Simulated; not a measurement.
# SiH5O+ (SMILES [OH2+][SiH3]): one structure at several levels

How do the functionals fare away from a minimum? The structure is a structure displaced at random from a GFN2-xTB minimum.

Computed with an electronic-structure code, Gaussian basis. Level: single points in def2-TZVPP.

Cores are frozen in the correlated methods. B3LYP uses VWN-RPA correlation.

**1. The system as given**

7 atoms, charge 1, spin multiplicity 1.

Atoms are counted from 1 here; the program's logs count them from 0.

Bond lengths: O1–Si2 1.933 Å, O1–H3 0.986 Å, O1–H4 1.007 Å, Si2–H5 1.461 Å, Si2–H6 1.343 Å, Si2–H7 1.454 Å. Angles: Si2–O1–H3 121.1°, Si2–O1–H4 122.5°, H3–O1–H4 114.1°, O1–Si2–H5 98.0°, O1–Si2–H6 101.5°, O1–Si2–H7 93.4°, H5–Si2–H6 125.0°, H5–Si2–H7 109.1°, H6–Si2–H7 120.3°.

Coordinates:

```
O    -0.0669   -1.0472    0.0595
Si    0.0444    0.8801   -0.0404
H    -0.9038   -1.5210   -0.1597
H     0.5958   -1.6006    0.5774
H    -0.6435    1.0579   -1.3172
H    -0.4490    1.2389    1.1565
H     1.4798    0.8729   -0.2698
```

**2. CCSD(T)/def2-TZVPP**

The input, run/in.yaml:

```yaml
crystal:
  periodic: [false, false, false]
  atoms:
    - {symbol: O, position_ang: [-0.066900, -1.047200, 0.059500]}
    - {symbol: Si, position_ang: [0.044400, 0.880100, -0.040400]}
    - {symbol: H, position_ang: [-0.903800, -1.521000, -0.159700]}
    - {symbol: H, position_ang: [0.595800, -1.600600, 0.577400]}
    - {symbol: H, position_ang: [-0.643500, 1.057900, -1.317200]}
    - {symbol: H, position_ang: [-0.449000, 1.238900, 1.156500]}
    - {symbol: H, position_ang: [1.479800, 0.872900, -0.269800]}
basis:
  gaussian: {orbitals: def2-TZVPP}
total_charge: 1
correlation: {method: ccsd_t}
output: {forces: true}
```

The command line of these runs was not kept.

Log, cut to the lines that bear on the results:

```text
Functional definition: HF
  name "HF"
  cite "Fock, Z. Phys. 61, 126 (1930) doi:10.1007/BF01340294"
  parent pbe
[...]
825 factors; integrals over basis functions are off by at most 8.7e-4 eV
[...]
mean field -9972.85713855 eV, -366.4957399963 hartree, gradient 3.2e-6 eV, S^2 0.000000; 0 other end points of the search recorded, 0 dependent functions left out
6 core orbitals not correlated: weight in the atoms' cores, before any rotation towards them, 1.000 or more for the frozen orbitals, at most 0.000 for the correlated occupied ones
reference -9972.85713855 eV, -366.4957399963 hartree; 7, 7 occupied and 130, 130 virtual orbitals, 825 factors
second order -10.12485369 eV of doubles, -0.00000000 eV of singles
cycle   1  -10.55610004 eV  change   -4.3e-1 eV  update   6.3e-2
[...]
cycle   9  -10.88197603 eV  change    1.4e-7 eV  update   5.6e-6
perturbative correction -0.29678999 eV, -0.0109068309 hartree
[...]
Total energy: -9984.03590457 eV, -366.9065520703 hartree
Atom 0 at    -0.066900    -1.047200     0.059500 Å, force     0.276836    -0.042319     0.446090 eV/Å
Atom 1 at     0.044400     0.880100    -0.040400 Å, force     1.532882    -2.312249    -3.035535 eV/Å
Atom 2 at    -0.903800    -1.521000    -0.159700 Å, force     0.976102     0.149536     0.416474 eV/Å
Atom 3 at     0.595800    -1.600600     0.577400 Å, force    -1.409012     0.791555    -0.931586 eV/Å
Atom 4 at    -0.643500     1.057900    -1.317200 Å, force    -0.405858     0.138885     0.193043 eV/Å
Atom 5 at    -0.449000     1.238900     1.156500 Å, force    -1.233470     1.001629     2.626403 eV/Å
Atom 6 at     1.479800     0.872900    -0.269800 Å, force     0.262521     0.272962     0.285109 eV/Å
Dipole moment:    -0.113129    -0.424681     0.155707 e Å
```

Run time: 16 s. Hardware: 4 threads, shared host; peak memory 1.5 GiB.

**3. PBE0-D4/def2-TZVPP**

run/in.yaml, as its differences from that of step 2:

```diff
@@ -13,3 +13,3 @@
 total_charge: 1
-correlation: {method: ccsd_t}
-output: {forces: true}
+hamiltonian: {xc: pbe0, dispersion: d4}
+output: {forces: true, orbitals: {seedname: orbitals}}
```

The log in run was not kept; the run's report gives a total energy of -9994.020774 eV.

Wall time 0.75 s (4 threads, shared host); peak memory 0.21 GiB.

**4. wB97M-V/def2-TZVPP**

run/in.yaml, as its differences from that of step 3:

```diff
@@ -13,3 +13,3 @@
 total_charge: 1
-hamiltonian: {xc: pbe0, dispersion: d4}
-output: {forces: true, orbitals: {seedname: orbitals}}
+hamiltonian: {xc: {name: wB97M-V}}
+output: {forces: true}
```

The log in run was not kept; the run's report gives a total energy of -9998.083683 eV.

Run time: 2.1 s. Hardware: 4 threads, shared host; peak memory 0.27 GiB.

**5. r2SCAN-D4/def2-TZVPP**

run/in.yaml, as its differences from that of step 4:

```diff
@@ -13,3 +13,3 @@
 total_charge: 1
-hamiltonian: {xc: {name: wB97M-V}}
+hamiltonian: {xc: r2scan, dispersion: d4}
 output: {forces: true}
```

Log, cut to the lines that bear on the results:

```text
Functional definition: r2SCAN
  name "r2SCAN"
  cite "Furness, Kaplan, Ning, Perdew & Sun, J. Phys. Chem. Lett. 11, 8208 (2020) doi:10.1021/acs.jpclett.0c02405"
  cite "Furness, Kaplan, Ning, Perdew & Sun, J. Phys. Chem. Lett. 11, 9248 (2020) doi:10.1021/acs.jpclett.0c03077"
  parent r2scan
[...]
734 factors; their error is unknown
[...]
mean field -9997.76591100 eV, -367.4111205002 hartree, gradient 1.0e-5 eV, S^2 0.000000; 0 other end points of the search recorded, 0 dependent functions left out
[...]
reference -9997.76592191 eV, -367.4111209009 hartree; 13, 13 occupied and 130, 130 virtual orbitals, 734 factors
Total energy: -9997.77872961 eV, -367.4115915754 hartree
Atom 0 at    -0.066900    -1.047200     0.059500 Å, force     0.279082     0.001996     0.449244 eV/Å
Atom 1 at     0.044400     0.880100    -0.040400 Å, force     1.490562    -2.380570    -2.996854 eV/Å
Atom 2 at    -0.903800    -1.521000    -0.159700 Å, force     0.892878     0.150834     0.372719 eV/Å
Atom 3 at     0.595800    -1.600600     0.577400 Å, force    -1.321497     0.779041    -0.890649 eV/Å
Atom 4 at    -0.643500     1.057900    -1.317200 Å, force    -0.433900     0.151898     0.105175 eV/Å
Atom 5 at    -0.449000     1.238900     1.156500 Å, force    -1.256682     1.025169     2.700026 eV/Å
Atom 6 at     1.479800     0.872900    -0.269800 Å, force     0.349558     0.271632     0.260339 eV/Å
Dipole moment:    -0.111603    -0.443382     0.153857 e Å
```

It took 1.1 s on 4 threads, shared host; peak memory 0.15 GiB.

**6. PBE-D4/def2-TZVPP**

run/in.yaml, as its differences from that of step 5:

```diff
@@ -13,3 +13,3 @@
 total_charge: 1
-hamiltonian: {xc: r2scan, dispersion: d4}
+hamiltonian: {xc: pbe, dispersion: d4}
 output: {forces: true}
```

The log in run was not kept; the run's report gives a total energy of -9993.101518 eV.

Wall time 0.6 s (4 threads, shared host); peak memory 0.13 GiB.

**7. B3LYP-D4/def2-TZVPP**

run/in.yaml, as its differences from that of step 6:

```diff
@@ -13,3 +13,3 @@
 total_charge: 1
-hamiltonian: {xc: pbe, dispersion: d4}
+hamiltonian: {xc: {name: B3LYP}, dispersion: d4}
 output: {forces: true}
```

The log in run was not kept; the run's report gives a total energy of -10000.538020 eV.

Run time: 0.7 s. Hardware: 4 threads, shared host; peak memory 0.21 GiB.

**8. CAM-B3LYP-D4/def2-TZVPP**

run/in.yaml, as its differences from that of step 7:

```diff
@@ -13,3 +13,3 @@
 total_charge: 1
-hamiltonian: {xc: {name: B3LYP}, dispersion: d4}
+hamiltonian: {xc: {name: CAM-B3LYP}, dispersion: d4}
 output: {forces: true}
```

The log in run was not kept; the run's report gives a total energy of -9999.201747 eV.

It took 0.85 s on 4 threads, shared host; peak memory 0.22 GiB.

**9. Side by side**

```tsv
method	RMS force component (eV/Å)	RMS error against CCSD(T) (eV/Å)	angle to CCSD(T) forces (°)
CCSD(T)	1.228	reference	reference
PBE0-D4	1.246	0.059	2.6
wB97M-V	1.194	0.056	2.1
r2SCAN-D4	1.228	0.050	2.3
PBE-D4	1.190	0.197	9.2
B3LYP-D4	1.194	0.058	2.2
CAM-B3LYP-D4	1.210	0.040	1.7
```

Energy less the free neutral atoms in their ground states at the same level (atoms from separate runs):

Differences are taken before rounding.

```tsv
method	rung	energy less atoms (kJ/mol)	from CCSD(T) (kJ/mol)
PBE-D4	GGA	-1336.5	-15.8
r2SCAN-D4	meta-GGA	-1344.5	-23.7
PBE0-D4	hybrid	-1313.3	+7.4
B3LYP-D4	hybrid	-1349.1	-28.4
CAM-B3LYP-D4	range-separated hybrid	-1364.4	-43.6
wB97M-V	range-separated hybrid	-1372.0	-51.2
Hartree-Fock	wavefunction	-867.0	+453.8
MP2	wavefunction	-1324.8	-4.1
CCSD	wavefunction	-1306.1	+14.6
CCSD(T)	wavefunction	-1320.8	0
```

What each level took, beside its miss in the forces (shared host):

```tsv
method	time	RMS force error (eV/Å)
CCSD(T)	16 s	0
PBE0-D4	0.75 s	0.059
wB97M-V	2.1 s	0.056
r2SCAN-D4	1.1 s	0.050
PBE-D4	0.6 s	0.197
B3LYP-D4	0.7 s	0.058
CAM-B3LYP-D4	0.85 s	0.040
```

**10. Summary of results**

| quantity | value |
| --- | --- |
| energy less free atoms, CCSD(T)/def2-TZVPP | -1320.8 kJ/mol |
| RMS force component | 1.190 to 1.246 eV/Å over the methods |
| RMS force error | PBE0-D4 0.059, wB97M-V 0.056, r2SCAN-D4 0.050, PBE-D4 0.197, B3LYP-D4 0.058, CAM-B3LYP-D4 0.040 eV/Å |
| HOMO and LUMO, PBE0-D4 | -15.75 and -6.81 eV |
| T1 diagnostic | 0.009 |

Against CCSD(T) the functionals' energies less atoms differ by -51.2 to +7.4 kJ/mol, PBE-D4 by -15.8 kJ/mol. A larger basis would deepen the CCSD(T) value, while the functionals are nearly converged already, so the order here is not reliable. For forces CAM-B3LYP-D4 does best and PBE-D4 worst. Frozen-core CCSD(T) forces in triple zeta carry basis errors of their own, and this is one geometry, so small gaps rank nothing.
